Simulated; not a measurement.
# BSiH5 (singlet): wB97M-V, B2PLYP, RKS PBE0 over a scan of the distance B1–H4 along a hydrogen transfer, cc-pVDZ, part 2 of 3

Gaussian basis; cc-pVDZ, all electrons in the functionals, frozen cores in the correlation of double hybrids and RPA. The steps go on from the part before.

## 11. B2PLYP, 1.110 Å

Contents of in.yaml:

```yaml
crystal:
  periodic: [false, false, false]
  atoms:
    - {symbol: B, position_ang: [-2.321996, 0.040114, 0.000000]}
    - {symbol: H, position_ang: [-2.918729, 1.073685, 0.000000]}
    - {symbol: H, position_ang: [-2.918729, -0.993457, 0.000000]}
    - {symbol: H, position_ang: [-1.211996, 0.040114, 0.000000]}
    - {symbol: Si, position_ang: [1.029004, 0.040114, 0.000000]}
    - {symbol: H, position_ang: [1.641184, -0.834170, 1.090012]}
    - {symbol: H, position_ang: [1.641184, -0.834170, -1.090012]}
basis:
  gaussian: {orbitals: cc-pVDZ}
magnetization: {spin_polarized: true, initial_magnetization: 0}
hamiltonian: {xc: {name: B2PLYP}}
correlation: {electrons: outside_noble_gas}
```

Run with:

```
dft run in.yaml --threads 1 --pin off --events-out ev --progress --plain --max-ram 2393MiB
```

The log of the run, shortened:

```text
Functional definition: B2PLYP
  name "B2PLYP"
  cite "Grimme, J. Chem. Phys. 124, 034108 (2006) doi:10.1063/1.2148954"
  cite "Becke, Phys. Rev. A 38, 3098 (1988) doi:10.1103/PhysRevA.38.3098"
  cite "Lee, Yang & Parr, Phys. Rev. B 37, 785 (1988) doi:10.1103/PhysRevB.37.785"
[...]
530 factors; integrals over basis functions are off by at most 1.1e-3 eV
[...]
mean field -8624.99407814 eV, -316.9626861406 hartree, gradient 6.9e-6 eV, S^2 0.000000; 2 other end points of the search recorded, 0 dependent functions left out
6 core orbitals not correlated: weight in the atoms' cores, before any rotation towards them, 1.000 or more for the frozen orbitals, at most 0.000 for the correlated occupied ones
reference -8624.99424111 eV, -316.9626921296 hartree; 6, 6 occupied and 45, 45 virtual orbitals, 530 factors
second order -6.26178630 eV of doubles, -0.00000000 eV of singles
Total energy: -8626.68492341 eV, -317.0248235582 hartree
```

Run time: 4 s. Hardware: 1 thread of Arm Neoverse V1, shared host.

From the report: ⟨S²⟩ of the determinant 0.000 (pure singlet: 0.00).

## 12. B2PLYP, 1.194 Å

Contents of in.yaml:

```yaml
crystal:
  periodic: [false, false, false]
  atoms:
    - {symbol: B, position_ang: [-2.323911, 0.040114, 0.000000]}
    - {symbol: H, position_ang: [-2.920644, 1.073685, 0.000000]}
    - {symbol: H, position_ang: [-2.920644, -0.993457, 0.000000]}
    - {symbol: H, position_ang: [-1.130445, 0.040114, 0.000000]}
    - {symbol: Si, position_ang: [1.027089, 0.040114, 0.000000]}
    - {symbol: H, position_ang: [1.639270, -0.834170, 1.090012]}
    - {symbol: H, position_ang: [1.639270, -0.834170, -1.090012]}
basis:
  gaussian: {orbitals: cc-pVDZ}
magnetization: {spin_polarized: true, initial_magnetization: 0}
hamiltonian: {xc: {name: B2PLYP}}
correlation: {electrons: outside_noble_gas}
```

Launched as before.

The log of the run, shortened:

```text
Functional definition: B2PLYP
  name "B2PLYP"
  cite "Grimme, J. Chem. Phys. 124, 034108 (2006) doi:10.1063/1.2148954"
  cite "Becke, Phys. Rev. A 38, 3098 (1988) doi:10.1103/PhysRevA.38.3098"
  cite "Lee, Yang & Parr, Phys. Rev. B 37, 785 (1988) doi:10.1103/PhysRevB.37.785"
[...]
530 factors; integrals over basis functions are off by at most 1.2e-3 eV
[...]
mean field -8625.09142072 eV, -316.9662634144 hartree, gradient 6.5e-6 eV, S^2 0.000000; 2 other end points of the search recorded, 0 dependent functions left out
6 core orbitals not correlated: weight in the atoms' cores, before any rotation towards them, 1.000 or more for the frozen orbitals, at most 0.000 for the correlated occupied ones
reference -8625.09158335 eV, -316.9662693910 hartree; 6, 6 occupied and 45, 45 virtual orbitals, 530 factors
second order -6.31564013 eV of doubles, -0.00000000 eV of singles
Total energy: -8626.79680618 eV, -317.0289351744 hartree
```

Wall time 4 s (1 thread of Arm Neoverse V1, shared host).

From the report: ⟨S²⟩ of the determinant 0.000 (pure singlet: 0.00).

## 13. B2PLYP, 1.296 Å

Contents of in.yaml:

```yaml
crystal:
  periodic: [false, false, false]
  atoms:
    - {symbol: B, position_ang: [-2.326263, 0.040114, 0.000000]}
    - {symbol: H, position_ang: [-2.922996, 1.073685, 0.000000]}
    - {symbol: H, position_ang: [-2.922996, -0.993457, 0.000000]}
    - {symbol: H, position_ang: [-1.030263, 0.040114, 0.000000]}
    - {symbol: Si, position_ang: [1.024737, 0.040114, 0.000000]}
    - {symbol: H, position_ang: [1.636917, -0.834170, 1.090012]}
    - {symbol: H, position_ang: [1.636917, -0.834170, -1.090012]}
basis:
  gaussian: {orbitals: cc-pVDZ}
magnetization: {spin_polarized: true, initial_magnetization: 0}
hamiltonian: {xc: {name: B2PLYP}}
correlation: {electrons: outside_noble_gas}
```

Same command.

The log of the run, shortened:

```text
Functional definition: B2PLYP
  name "B2PLYP"
  cite "Grimme, J. Chem. Phys. 124, 034108 (2006) doi:10.1063/1.2148954"
  cite "Becke, Phys. Rev. A 38, 3098 (1988) doi:10.1103/PhysRevA.38.3098"
  cite "Lee, Yang & Parr, Phys. Rev. B 37, 785 (1988) doi:10.1103/PhysRevB.37.785"
[...]
530 factors; integrals over basis functions are off by at most 1.3e-3 eV
[...]
mean field -8624.98500639 eV, -316.9623527601 hartree, gradient 1.3e-6 eV, S^2 0.000000; 2 other end points of the search recorded, 0 dependent functions left out
6 core orbitals not correlated: weight in the atoms' cores, before any rotation towards them, 1.000 or more for the frozen orbitals, at most 0.000 for the correlated occupied ones
reference -8624.98516850 eV, -316.9623587173 hartree; 6, 6 occupied and 45, 45 virtual orbitals, 530 factors
second order -6.39605092 eV of doubles, -0.00000000 eV of singles
Total energy: -8626.71210224 eV, -317.0258223620 hartree
```

Wall time 4 s (1 thread of Arm Neoverse V1, shared host).

From the report: ⟨S²⟩ of the determinant 0.000 (pure singlet: 0.00).

## 14. B2PLYP, 1.398 Å

Contents of in.yaml:

```yaml
crystal:
  periodic: [false, false, false]
  atoms:
    - {symbol: B, position_ang: [-2.328603, 0.040114, 0.000000]}
    - {symbol: H, position_ang: [-2.925336, 1.073685, 0.000000]}
    - {symbol: H, position_ang: [-2.925336, -0.993457, 0.000000]}
    - {symbol: H, position_ang: [-0.930603, 0.040114, 0.000000]}
    - {symbol: Si, position_ang: [1.022397, 0.040114, 0.000000]}
    - {symbol: H, position_ang: [1.634577, -0.834170, 1.090012]}
    - {symbol: H, position_ang: [1.634577, -0.834170, -1.090012]}
basis:
  gaussian: {orbitals: cc-pVDZ}
magnetization: {spin_polarized: true, initial_magnetization: 0}
hamiltonian: {xc: {name: B2PLYP}}
correlation: {electrons: outside_noble_gas}
```

Same command.

The log of the run, shortened:

```text
Functional definition: B2PLYP
  name "B2PLYP"
  cite "Grimme, J. Chem. Phys. 124, 034108 (2006) doi:10.1063/1.2148954"
  cite "Becke, Phys. Rev. A 38, 3098 (1988) doi:10.1103/PhysRevA.38.3098"
  cite "Lee, Yang & Parr, Phys. Rev. B 37, 785 (1988) doi:10.1103/PhysRevB.37.785"
[...]
530 factors; integrals over basis functions are off by at most 1.4e-3 eV
[...]
mean field -8624.73762445 eV, -316.9532616414 hartree, gradient 2.0e-6 eV, S^2 0.000000; 2 other end points of the search recorded, 0 dependent functions left out
6 core orbitals not correlated: weight in the atoms' cores, before any rotation towards them, 1.000 or more for the frozen orbitals, at most 0.000 for the correlated occupied ones
reference -8624.73778587 eV, -316.9532675734 hartree; 6, 6 occupied and 45, 45 virtual orbitals, 530 factors
second order -6.49517359 eV of doubles, -0.00000000 eV of singles
Total energy: -8626.49148274 eV, -317.0177147446 hartree
```

Wall time 3.8 s (1 thread of Arm Neoverse V1, shared host).

From the report: ⟨S²⟩ of the determinant 0.000 (pure singlet: 0.00).

## 15. B2PLYP, 1.501 Å

Contents of in.yaml:

```yaml
crystal:
  periodic: [false, false, false]
  atoms:
    - {symbol: B, position_ang: [-2.330966, 0.040114, 0.000000]}
    - {symbol: H, position_ang: [-2.927699, 1.073685, 0.000000]}
    - {symbol: H, position_ang: [-2.927699, -0.993457, 0.000000]}
    - {symbol: H, position_ang: [-0.829966, 0.040114, 0.000000]}
    - {symbol: Si, position_ang: [1.020034, 0.040114, 0.000000]}
    - {symbol: H, position_ang: [1.632214, -0.834170, 1.090012]}
    - {symbol: H, position_ang: [1.632214, -0.834170, -1.090012]}
basis:
  gaussian: {orbitals: cc-pVDZ}
magnetization: {spin_polarized: true, initial_magnetization: 0}
hamiltonian: {xc: {name: B2PLYP}}
correlation: {electrons: outside_noble_gas}
```

The command is unchanged.

The log of the run, shortened:

```text
Functional definition: B2PLYP
  name "B2PLYP"
  cite "Grimme, J. Chem. Phys. 124, 034108 (2006) doi:10.1063/1.2148954"
  cite "Becke, Phys. Rev. A 38, 3098 (1988) doi:10.1103/PhysRevA.38.3098"
  cite "Lee, Yang & Parr, Phys. Rev. B 37, 785 (1988) doi:10.1103/PhysRevB.37.785"
[...]
532 factors; integrals over basis functions are off by at most 1.4e-3 eV
[...]
mean field -8624.42109231 eV, -316.9416292999 hartree, gradient 3.6e-6 eV, S^2 0.060516; 3 other end points of the search recorded, 0 dependent functions left out
6 core orbitals not correlated: weight in the atoms' cores, before any rotation towards them, 1.000 or more for the frozen orbitals, at most 0.000 for the correlated occupied ones
reference -8624.42125305 eV, -316.9416352070 hartree; 6, 6 occupied and 45, 45 virtual orbitals, 532 factors
second order -6.56084228 eV of doubles, -0.00000000 eV of singles
Total energy: -8626.19268047 eV, -317.0067339638 hartree
```

Wall time 6.5 s (1 thread of Arm Neoverse V1, shared host).

From the report: ⟨S²⟩ of the determinant 0.061 (pure singlet: 0.00).

## 16. B2PLYP, 1.603 Å

Contents of in.yaml:

```yaml
crystal:
  periodic: [false, false, false]
  atoms:
    - {symbol: B, position_ang: [-2.333306, 0.040114, 0.000000]}
    - {symbol: H, position_ang: [-2.930039, 1.073685, 0.000000]}
    - {symbol: H, position_ang: [-2.930039, -0.993457, 0.000000]}
    - {symbol: H, position_ang: [-0.730306, 0.040114, 0.000000]}
    - {symbol: Si, position_ang: [1.017694, 0.040114, 0.000000]}
    - {symbol: H, position_ang: [1.629875, -0.834170, 1.090012]}
    - {symbol: H, position_ang: [1.629874, -0.834170, -1.090012]}
basis:
  gaussian: {orbitals: cc-pVDZ}
magnetization: {spin_polarized: true, initial_magnetization: 0}
hamiltonian: {xc: {name: B2PLYP}}
correlation: {electrons: outside_noble_gas}
```

The command is unchanged.

The log of the run, shortened:

```text
Functional definition: B2PLYP
  name "B2PLYP"
  cite "Grimme, J. Chem. Phys. 124, 034108 (2006) doi:10.1063/1.2148954"
  cite "Becke, Phys. Rev. A 38, 3098 (1988) doi:10.1103/PhysRevA.38.3098"
  cite "Lee, Yang & Parr, Phys. Rev. B 37, 785 (1988) doi:10.1103/PhysRevB.37.785"
[...]
530 factors; integrals over basis functions are off by at most 1.5e-3 eV
[...]
mean field -8624.11538765 eV, -316.9303948608 hartree, gradient 3.6e-6 eV, S^2 0.288653; 6 other end points of the search recorded, 0 dependent functions left out
6 core orbitals not correlated: weight in the atoms' cores, before any rotation towards them, 1.000 or more for the frozen orbitals, at most 0.000 for the correlated occupied ones
reference -8624.11554813 eV, -316.9304007584 hartree; 6, 6 occupied and 45, 45 virtual orbitals, 530 factors
second order -6.45406448 eV of doubles, -0.00000000 eV of singles
Total energy: -8625.85814554 eV, -316.9944400320 hartree
```

Run time: 6 s. Hardware: 1 thread of Arm Neoverse V1, shared host.

From the report: ⟨S²⟩ of the determinant 0.289 (pure singlet: 0.00).

From 1.501 Å: +7.7 kcal/mol.

## 17. B2PLYP, 1.706 Å

Contents of in.yaml:

```yaml
crystal:
  periodic: [false, false, false]
  atoms:
    - {symbol: B, position_ang: [-2.335669, 0.040114, 0.000000]}
    - {symbol: H, position_ang: [-2.932402, 1.073685, 0.000000]}
    - {symbol: H, position_ang: [-2.932402, -0.993457, 0.000000]}
    - {symbol: H, position_ang: [-0.629669, 0.040114, 0.000000]}
    - {symbol: Si, position_ang: [1.015331, 0.040114, 0.000000]}
    - {symbol: H, position_ang: [1.627512, -0.834170, 1.090012]}
    - {symbol: H, position_ang: [1.627512, -0.834170, -1.090012]}
basis:
  gaussian: {orbitals: cc-pVDZ}
magnetization: {spin_polarized: true, initial_magnetization: 0}
hamiltonian: {xc: {name: B2PLYP}}
correlation: {electrons: outside_noble_gas}
```

The command is unchanged.

The log of the run, shortened:

```text
Functional definition: B2PLYP
  name "B2PLYP"
  cite "Grimme, J. Chem. Phys. 124, 034108 (2006) doi:10.1063/1.2148954"
  cite "Becke, Phys. Rev. A 38, 3098 (1988) doi:10.1103/PhysRevA.38.3098"
  cite "Lee, Yang & Parr, Phys. Rev. B 37, 785 (1988) doi:10.1103/PhysRevB.37.785"
[...]
531 factors; integrals over basis functions are off by at most 1.8e-3 eV
[...]
mean field -8623.88251240 eV, -316.9218368532 hartree, gradient 2.6e-6 eV, S^2 0.535366; 7 other end points of the search recorded, 0 dependent functions left out
6 core orbitals not correlated: weight in the atoms' cores, before any rotation towards them, 1.000 or more for the frozen orbitals, at most 0.000 for the correlated occupied ones
reference -8623.88267333 eV, -316.9218427674 hartree; 6, 6 occupied and 45, 45 virtual orbitals, 531 factors
second order -6.26207538 eV of doubles, -0.00000000 eV of singles
Total energy: -8625.57343369 eV, -316.9839770643 hartree
```

Run time: 7.5 s. Hardware: 1 thread of Arm Neoverse V1, shared host.

From the report: ⟨S²⟩ of the determinant 0.535 (pure singlet: 0.00). The determinant is far from a pure spin state, so its energy mixes those of several spin states (harmless only where they are near-degenerate, as at dissociation).

From 1.501 Å: +14.3 kcal/mol.

## 18. B2PLYP, 1.808 Å

Contents of in.yaml:

```yaml
crystal:
  periodic: [false, false, false]
  atoms:
    - {symbol: B, position_ang: [-2.338009, 0.040114, 0.000000]}
    - {symbol: H, position_ang: [-2.934742, 1.073685, 0.000000]}
    - {symbol: H, position_ang: [-2.934742, -0.993457, 0.000000]}
    - {symbol: H, position_ang: [-0.530009, 0.040114, 0.000000]}
    - {symbol: Si, position_ang: [1.012991, 0.040114, 0.000000]}
    - {symbol: H, position_ang: [1.625172, -0.834170, 1.090012]}
    - {symbol: H, position_ang: [1.625172, -0.834170, -1.090012]}
basis:
  gaussian: {orbitals: cc-pVDZ}
magnetization: {spin_polarized: true, initial_magnetization: 0}
hamiltonian: {xc: {name: B2PLYP}}
correlation: {electrons: outside_noble_gas}
```

The command is unchanged.

The log of the run, shortened:

```text
Functional definition: B2PLYP
  name "B2PLYP"
  cite "Grimme, J. Chem. Phys. 124, 034108 (2006) doi:10.1063/1.2148954"
  cite "Becke, Phys. Rev. A 38, 3098 (1988) doi:10.1103/PhysRevA.38.3098"
  cite "Lee, Yang & Parr, Phys. Rev. B 37, 785 (1988) doi:10.1103/PhysRevB.37.785"
[...]
530 factors; integrals over basis functions are off by at most 1.9e-3 eV
[...]
mean field -8623.72674080 eV, -316.9161123525 hartree, gradient 2.6e-6 eV, S^2 0.718257; 5 other end points of the search recorded, 0 dependent functions left out
6 core orbitals not correlated: weight in the atoms' cores, before any rotation towards them, 1.000 or more for the frozen orbitals, at most 0.000 for the correlated occupied ones
reference -8623.72690227 eV, -316.9161182862 hartree; 6, 6 occupied and 45, 45 virtual orbitals, 530 factors
second order -6.06071497 eV of doubles, -0.00000000 eV of singles
Total energy: -8625.36329531 eV, -316.9762546213 hartree
```

Run time: 6.5 s. Hardware: 1 thread of Arm Neoverse V1, shared host.

From the report: ⟨S²⟩ of the determinant 0.718 (pure singlet: 0.00). The determinant is far from a pure spin state, so its energy mixes those of several spin states (harmless only where they are near-degenerate, as at dissociation).

From 1.501 Å: +19.1 kcal/mol.

## 19. B2PLYP, 1.911 Å

Contents of in.yaml:

```yaml
crystal:
  periodic: [false, false, false]
  atoms:
    - {symbol: B, position_ang: [-2.340372, 0.040114, 0.000000]}
    - {symbol: H, position_ang: [-2.937105, 1.073685, 0.000000]}
    - {symbol: H, position_ang: [-2.937105, -0.993457, 0.000000]}
    - {symbol: H, position_ang: [-0.429372, 0.040114, 0.000000]}
    - {symbol: Si, position_ang: [1.010628, 0.040114, 0.000000]}
    - {symbol: H, position_ang: [1.622809, -0.834170, 1.090012]}
    - {symbol: H, position_ang: [1.622809, -0.834170, -1.090012]}
basis:
  gaussian: {orbitals: cc-pVDZ}
magnetization: {spin_polarized: true, initial_magnetization: 0}
hamiltonian: {xc: {name: B2PLYP}}
correlation: {electrons: outside_noble_gas}
```

Same command.

The log of the run, shortened:

```text
Functional definition: B2PLYP
  name "B2PLYP"
  cite "Grimme, J. Chem. Phys. 124, 034108 (2006) doi:10.1063/1.2148954"
  cite "Becke, Phys. Rev. A 38, 3098 (1988) doi:10.1103/PhysRevA.38.3098"
  cite "Lee, Yang & Parr, Phys. Rev. B 37, 785 (1988) doi:10.1103/PhysRevB.37.785"
[...]
529 factors; integrals over basis functions are off by at most 1.9e-3 eV
[...]
mean field -8623.56157339 eV, -316.9100425621 hartree, gradient 4.1e-6 eV, S^2 0.832517; 5 other end points of the search recorded, 0 dependent functions left out
6 core orbitals not correlated: weight in the atoms' cores, before any rotation towards them, 1.000 or more for the frozen orbitals, at most 0.000 for the correlated occupied ones
reference -8623.56173507 eV, -316.9100485037 hartree; 6, 6 occupied and 45, 45 virtual orbitals, 529 factors
second order -5.89137230 eV of doubles, -0.00000000 eV of singles
Total energy: -8625.15240559 eV, -316.9685045671 hartree
```

Wall time 6 s (1 thread of Arm Neoverse V1, shared host).

From the report: ⟨S²⟩ of the determinant 0.833 (pure singlet: 0.00). The determinant is far from a pure spin state, so its energy mixes those of several spin states (harmless only where they are near-degenerate, as at dissociation).

From 1.501 Å: +24.0 kcal/mol.

## 20. RKS PBE0, 1.110 Å

Contents of in.yaml:

```yaml
crystal:
  periodic: [false, false, false]
  atoms:
    - {symbol: B, position_ang: [-2.321996, 0.040114, 0.000000]}
    - {symbol: H, position_ang: [-2.918729, 1.073685, 0.000000]}
    - {symbol: H, position_ang: [-2.918729, -0.993457, 0.000000]}
    - {symbol: H, position_ang: [-1.211996, 0.040114, 0.000000]}
    - {symbol: Si, position_ang: [1.029004, 0.040114, 0.000000]}
    - {symbol: H, position_ang: [1.641184, -0.834170, 1.090012]}
    - {symbol: H, position_ang: [1.641184, -0.834170, -1.090012]}
basis:
  gaussian: {orbitals: cc-pVDZ}
hamiltonian: {xc: {name: PBE0}}
```

The command is unchanged.

The log of the run, shortened:

```text
Functional definition: PBE0
  name "PBE0"
  cite "Adamo & Barone, J. Chem. Phys. 110, 6158 (1999) doi:10.1063/1.478522"
  cite "Perdew, Burke & Ernzerhof, Phys. Rev. Lett. 77, 3865 (1996) doi:10.1103/PhysRevLett.77.3865"
  parent pbe
[...]
530 factors; integrals over basis functions are off by at most 1.1e-3 eV
[...]
mean field -8626.63045233 eV, -317.0228217829 hartree, gradient 1.9e-5 eV, S^2 0.000000; 0 other end points of the search recorded, 0 dependent functions left out
reference -8626.63048003 eV, -317.0228228008 hartree; 12, 12 occupied and 45, 45 virtual orbitals, 530 factors
Total energy: -8626.63048003 eV, -317.0228228008 hartree
```

Run time: 0.96 s. Hardware: 1 thread of Arm Neoverse V1, shared host.

## 21. RKS PBE0, 1.194 Å

Contents of in.yaml:

```yaml
crystal:
  periodic: [false, false, false]
  atoms:
    - {symbol: B, position_ang: [-2.323911, 0.040114, 0.000000]}
    - {symbol: H, position_ang: [-2.920644, 1.073685, 0.000000]}
    - {symbol: H, position_ang: [-2.920644, -0.993457, 0.000000]}
    - {symbol: H, position_ang: [-1.130445, 0.040114, 0.000000]}
    - {symbol: Si, position_ang: [1.027089, 0.040114, 0.000000]}
    - {symbol: H, position_ang: [1.639270, -0.834170, 1.090012]}
    - {symbol: H, position_ang: [1.639270, -0.834170, -1.090012]}
basis:
  gaussian: {orbitals: cc-pVDZ}
hamiltonian: {xc: {name: PBE0}}
```

Launched as before.

The log of the run, shortened:

```text
Functional definition: PBE0
  name "PBE0"
  cite "Adamo & Barone, J. Chem. Phys. 110, 6158 (1999) doi:10.1063/1.478522"
  cite "Perdew, Burke & Ernzerhof, Phys. Rev. Lett. 77, 3865 (1996) doi:10.1103/PhysRevLett.77.3865"
  parent pbe
[...]
530 factors; integrals over basis functions are off by at most 1.2e-3 eV
[...]
mean field -8626.76753758 eV, -317.0278595731 hartree, gradient 2.4e-5 eV, S^2 0.000000; 0 other end points of the search recorded, 0 dependent functions left out
reference -8626.76756521 eV, -317.0278605885 hartree; 12, 12 occupied and 45, 45 virtual orbitals, 530 factors
Total energy: -8626.76756521 eV, -317.0278605885 hartree
```

Run time: 0.93 s. Hardware: 1 thread of Arm Neoverse V1, shared host.

## 22. RKS PBE0, 1.296 Å

Contents of in.yaml:

```yaml
crystal:
  periodic: [false, false, false]
  atoms:
    - {symbol: B, position_ang: [-2.326263, 0.040114, 0.000000]}
    - {symbol: H, position_ang: [-2.922996, 1.073685, 0.000000]}
    - {symbol: H, position_ang: [-2.922996, -0.993457, 0.000000]}
    - {symbol: H, position_ang: [-1.030263, 0.040114, 0.000000]}
    - {symbol: Si, position_ang: [1.024737, 0.040114, 0.000000]}
    - {symbol: H, position_ang: [1.636917, -0.834170, 1.090012]}
    - {symbol: H, position_ang: [1.636917, -0.834170, -1.090012]}
basis:
  gaussian: {orbitals: cc-pVDZ}
hamiltonian: {xc: {name: PBE0}}
```

Same command.

The log of the run, shortened:

```text
Functional definition: PBE0
  name "PBE0"
  cite "Adamo & Barone, J. Chem. Phys. 110, 6158 (1999) doi:10.1063/1.478522"
  cite "Perdew, Burke & Ernzerhof, Phys. Rev. Lett. 77, 3865 (1996) doi:10.1103/PhysRevLett.77.3865"
  parent pbe
[...]
530 factors; integrals over basis functions are off by at most 1.3e-3 eV
[...]
mean field -8626.71494315 eV, -317.0259267634 hartree, gradient 2.8e-5 eV, S^2 0.000000; 0 other end points of the search recorded, 0 dependent functions left out
reference -8626.71497068 eV, -317.0259277751 hartree; 12, 12 occupied and 45, 45 virtual orbitals, 530 factors
Total energy: -8626.71497068 eV, -317.0259277751 hartree
```

Wall time 0.96 s (1 thread of Arm Neoverse V1, shared host).

(Part 2 of 3 ends here.)
